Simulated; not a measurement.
# C2H4N2: reading failed and doubtful runs

3 inputs were typed for C2H4N2. Each is run as it stands; the log then has to tell whether the result can be used.

Program: an electronic-structure code, Gaussian basis. Level of theory: the settings change from run to run. These are calculated values, not measurements.

1 further run of the same task is left out (it didn't finish).

## Step 1: The geometry

The geometry comes from an earlier relaxation with PBE0-D4 in a triple-zeta def2 set; it is a stationary point, not always the lowest conformer.

SMILES `NC#CN`, 8 atoms, charge 0, spin multiplicity 1.

Atoms are counted from 1 here; the program's logs count them from 0.

Bond lengths: N1–C2 1.342 Å, N1–H5 1.008 Å, N1–H6 1.008 Å, C2–C3 1.207 Å, C3–N4 1.342 Å, N4–H7 1.008 Å, N4–H8 1.008 Å. Angles: C2–N1–H5 116.6°, C2–N1–H6 116.7°, H5–N1–H6 112.9°, N1–C2–C3 177.3°, C2–C3–N4 177.3°, C3–N4–H7 116.5°, C3–N4–H8 116.7°, H7–N4–H8 112.9°.

Geometry (Å):

```
atom     x (Å)     y (Å)     z (Å)
  N1  -0.38828   1.86712  -0.35693
  C2  -0.09801   0.57324  -0.14820
  C3   0.21824  -0.57670   0.03482
  N4   0.57760  -1.86239   0.17570
  H5  -0.77547   2.10257  -1.25737
  H6  -0.83139   2.35996   0.40235
  H7   1.50390  -2.03445   0.53422
  H8  -0.11439  -2.48645   0.55971
```

## Step 2: Try 1

in.yaml reads:

```yaml
crystal:
  periodic: [false, false, false]
  atoms:
    - {symbol: N, position_ang: [-0.428250, 1.913590, -0.427193]}
    - {symbol: C, position_ang: [-0.030326, 0.632226, -0.178638]}
    - {symbol: C, position_ang: [0.573423, -0.638727, 0.152763]}
    - {symbol: N, position_ang: [0.755982, -1.962361, 0.169627]}
    - {symbol: H, position_ang: [-0.880119, 2.056950, -1.038794]}
    - {symbol: H, position_ang: [-0.826685, 2.365778, 0.468150]}
    - {symbol: H, position_ang: [1.564653, -1.846937, 0.307994]}
    - {symbol: H, position_ang: [-0.154181, -2.468383, 0.599856]}
basis:
  gaussian: {orbitals: cc-pVDZ, nuclear_model: gaussian}
hamiltonian: {xc: {name: HF}}
correlation: {active_space: {window: {electrons: 6, orbitals: 2}}}
```

Run with:

```
$ dft run in.yaml --threads 2 --pin off --events-out ev --progress --plain --max-ram 4352MiB
```

The program printed:

```text
Functional definition: HF
  name "HF"
  cite "Fock, Z. Phys. 61, 126 (1930) doi:10.1007/BF01340294"
  parent pbe
  exchange = exact_x
  correlation = 0
709 factors; integrals over basis functions are off by at most 1.0e-3 eV
mean field evaluation 1: about -5075.9364 eV, gradient 3.0e1 eV
mean field evaluation 2: about -5075.9374 eV, gradient 3.0e1 eV
mean field evaluation 4: about -5078.3929 eV, gradient 3.8e0 eV
mean field evaluation 8: about -5078.4887 eV, gradient 2.8e-1 eV
mean field -5078.49058970 eV, -186.6310868469 hartree, gradient 3.3e-6 eV, S^2 0.000000; 0 other end points of the search recorded, 0 dependent functions left out
reference -5078.49058970 eV, -186.6310868469 hartree; 15, 15 occupied and 61, 61 virtual orbitals, 709 factors
Error: 6 electrons in 2 orbitals form no window around the highest filled level of the reference
```

Wall time 0.25 s (2 threads of Arm Neoverse V2, shared host).

**Diagnosis.** The run stopped with an error. The active space doesn't fit the electrons. Its coordinates are also moved off the relaxed structure. Fix: choose a window whose electrons and orbitals fit the reference.

## Step 3: Try 2

in.yaml reads:

```yaml
crystal:
  periodic: [false, false, false]
  atoms:
    - {symbol: N, position_ang: [-0.388276, 1.867118, -0.356931]}
    - {symbol: C, position_ang: [-0.098009, 0.573243, -0.148197]}
    - {symbol: C, position_ang: [0.218242, -0.576699, 0.034818]}
    - {symbol: N, position_ang: [0.577600, -1.862389, 0.175698]}
    - {symbol: H, position_ang: [-0.775473, 2.102573, -1.257371]}
    - {symbol: H, position_ang: [-0.831392, 2.359958, 0.402347]}
    - {symbol: H, position_ang: [1.503899, -2.034455, 0.534225]}
    - {symbol: H, position_ang: [-0.114391, -2.486448, 0.559712]}
basis:
  gaussian: {orbitals: 6-31G}
magnetization: {spin_polarized: true, initial_magnetization: 1}
hamiltonian: {xc: {name: SVWN5}}
```

Launched as before.

The program printed:

```text
Error: a molecule whose nuclei and cores have a total charge of 30 cannot have a net charge of 0 together with 1 unpaired electrons
```

Wall time 0.05 s (2 threads of Arm Neoverse V2, shared host).

What is wrong: The program refused the input. The number of unpaired electrons doesn't fit the electron count. Cure: make charge and initial_magnetization agree: an even electron count takes an even number of unpaired electrons.

## Step 4: Try 3

in.yaml reads:

```yaml
crystal:
  periodic: [false, false, false]
  atoms:
    - {symbol: N, position_ang: [-0.388276, 1.867118, -0.356931]}
    - {symbol: C, position_ang: [-0.098009, 0.573243, -0.148197]}
    - {symbol: C, position_ang: [0.218242, -0.576699, 0.034818]}
    - {symbol: N, position_ang: [0.577600, -1.862389, 0.175698]}
    - {symbol: H, position_ang: [-0.775473, 2.102573, -1.257371]}
    - {symbol: H, position_ang: [-0.831392, 2.359958, 0.402347]}
    - {symbol: H, position_ang: [1.503899, -2.034455, 0.534225]}
    - {symbol: H, position_ang: [-0.114391, -2.486448, 0.559712]}
basis:
  gaussian: {orbitals: def2-mTZVP}
hamiltonian: {xc: {name: M06-2X}, pseudopotentials: {relativity: scalar}}
```

Same command.

The program printed:

```text
Error: YAML parse error: error: line 14 column 19: hamiltonian.xc: no functional is named "M06-2X"; the names, which are not case-sensitive, are SVWN5, SPW92, PBE, PBE0, PBEsol, revPBE, revPBE0, RPBE, rPW86-PBE, HSE06, wPBEh, LC-wPBE, HISS, HF, BLYP, B3LYP, B3LYP5, BHLYP, CAM-B3LYP, r2SCAN, r2SCANh, r2SCAN0, r2SCAN50, B97, wB97, wB97X, wB97X-V, B97M-V, wB97M-V, B2PLYP, B2GP-PLYP, PBE0-DH, PBE-QIDH
  --> <input>:14:19
   |
12 | basis:
13 |   gaussian: {orbitals: def2-mTZVP}
14 | hamiltonian: {xc: {name: M06-2X}, pseudopotentials: {relativity: scalar}}
   |                   ^ hamiltonian.xc: no functional is named "M06-2X"; the names, which are not case-sensitive, are SVWN5, SPW92, PBE, PBE0, PBEsol, revPBE, revPBE0, RPBE, rPW86-PBE, HSE06, wPBEh, LC-wPBE, HISS, HF, BLYP, B3LYP, B3LYP5, BHLYP, CAM-B3LYP, r2SCAN, r2SCANh, r2SCAN0, r2SCAN50, B97, wB97, wB97X, wB97X-V, B97M-V, wB97M-V, B2PLYP, B2GP-PLYP, PBE0-DH, PBE-QIDH
```

It took 0.05 s on 2 threads of Arm Neoverse V2, shared host.

What is wrong: The program refused the input. The method's name isn't one that the program takes here. Cure: name a functional that the program knows.

## Step 5: How the tries ended

```
try              level                ended                                                            cause    time
  1         HF/cc-pVDZ  stopped by an error                       the active space doesn't fit the electrons  0.25 s
  2        SVWN5/6-31G              refused  the number of unpaired electrons doesn't fit the electron count  0.05 s
  3  M06-2X/def2-mTZVP              refused          the method's name isn't one that the program takes here  0.05 s
```

In words: 1 stopped by an error, 2 refused. A refusal costs next to no computing time.
